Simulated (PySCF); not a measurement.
# boron trihydride (BH₃): geometry, NMR shifts, spin-spin couplings, electronic excitations and core binding energies

Wanted: the NMR shifts, spin-spin couplings, electronic excitations and core binding energies of boron trihydride (BH₃) (`B`), by calculation.

Computed with PySCF 2.14.0, with density-fitted response routines of our own, on a single molecule in the gas phase. Atoms count from 0, in the outputs and in this text.

**1. The starting structure**

4 atoms, charge 0, multiplicity 1; geometry from: GFN2-xTB.

Bonds of the start (Å): B0–H1 1.16, B0–H2 1.16, B0–H3 1.16.

**2. Optimising the geometry at PBE0-D3(BJ)/def2-SVP**

The job: settings as JSON, then the geometry in Å.

```
{"job": {"xc": "PBE0", "basis": "def2-SVP", "d3": "d3bj", "grid": 1, "kind": "geom"}, "charge": 0, "multiplicity": 1}
B      0.005290     0.001490    -0.012380
H     -0.147560     1.155910    -0.023090
H     -0.919610    -0.706470    -0.015430
H      1.082360    -0.441380     0.005190
```

**Question.** This job is followed by: GIAO PBE0/pcSseg-1 NMR shielding, non-relativistic, gas phase; B3LYP/pcJ-1 indirect spin-spin coupling, non-relativistic, gas phase; TDDFT CAM-B3LYP/def2-SVPD, vertical, gas phase, core orbitals frozen in the response; GIAO PBE/pcSseg-2 NMR shielding, non-relativistic, gas phase; delta-SCF UKS SCAN, pcX-2 on the ionised atom, pcseg-1 elsewhere, spin-free X2C. What will the session give for the following? point group; rotational constants (main isotopes); 1H shifts against TMS (PBE0/pcSseg-1, means over atoms taken as alike); 11B shifts against BF3·OEt2 (PBE0/pcSseg-1); largest coupling of the table (B3LYP/pcJ-1); lowest singlet (CAM-B3LYP/def2-SVPD); brightest single state of those computed; lowest triplet; vertical ionisation energy (ΔSCF); vertical electron affinity (ΔSCF); B1s binding energies, SCAN/pcX-2; range of the shift of B0.

**Answer**, as computed:

```
                                                              quantity                                             value
                                                           point group                                               D3h
                                  rotational constants (main isotopes)                        229.76, 229.53, 114.82 GHz
1H shifts against TMS (PBE0/pcSseg-1, means over atoms taken as alike)                                          8.28 ppm
                           11B shifts against BF3·OEt2 (PBE0/pcSseg-1)                                          94.3 ppm
                           largest coupling of the table (B3LYP/pcJ-1)                           1J(B,H) B0–H1, 142.2 Hz
                                  lowest singlet (CAM-B3LYP/def2-SVPD)                       5.79 eV (214 nm), f = 0.000
                              brightest single state of those computed                     state 10, 12.14 eV, f = 0.528
                                                        lowest triplet                                           5.02 eV
                                     vertical ionisation energy (ΔSCF)                                          13.13 eV
                                     vertical electron affinity (ΔSCF)  -0.31 eV (unbound: the value hangs on the basis)
                                      B1s binding energies, SCAN/pcX-2                                      B0 197.55 eV
                                              range of the shift of B0                                 94.3 to 100.2 ppm
```

What this shows: The optimisation took 3 steps and gained 0.067 eV; among the close pairs (by a distance rule), B0–H1 changed most, from 1.165 to 1.207 Å. At PBE0/pcSseg-1: The widest tensor belongs to B0: span 204 ppm, with a paramagnetic part of -188 ppm. In the run at B3LYP/pcJ-1, the largest coupling of the table is B0–H1 (mean over like pairs), 142.2 Hz, of which the Fermi-contact term gives 143.3 Hz. The first singlet state (HOMO→LUMO 0.99) lies at 5.79 eV and is dark; of the 10 states computed, the strongest absorption comes from state 10 at 12.14 eV (the last computed, so partners may be missing). The lowest triplet lies 0.77 eV below the lowest singlet (triplets in Tamm-Dancoff, singlets in full TDDFT). The orbital energy would give 11.41 eV for ionisation, ΔSCF gives 13.13 eV. The dipole moment, 0.00 D, compares with 0.00 D measured. In ppm, B0 moves most: its shift spreads over 5.9 ppm, from 94.3 (PBE0/pcSseg-1) to 100.2 (PBE/pcSseg-2).

**Sources of the measured values.**

From NIST CCCBDB Release 22 (SRD 101), experimental dipoles, for the gas: dipole moment 0 D.

Cost: 6 timed runs behind this (inputs of 4 atoms) took 0.7 to 2.4 s of wall time each (median 0.95 s), on one thread (processor not recorded). Among them: B3LYP/pcJ-1 indirect spin-spin coupling, 0.7 s; PBE0/pcSseg-1 NMR shielding, 0.8 s; PBE0-D3(BJ)/def2-SVP geometry optimisation, 1.1 s; PBE/pcSseg-2 NMR shielding, 1.3 s; TDDFT CAM-B3LYP/def2-SVPD, 2.4 s. This isn't a like-for-like benchmark.
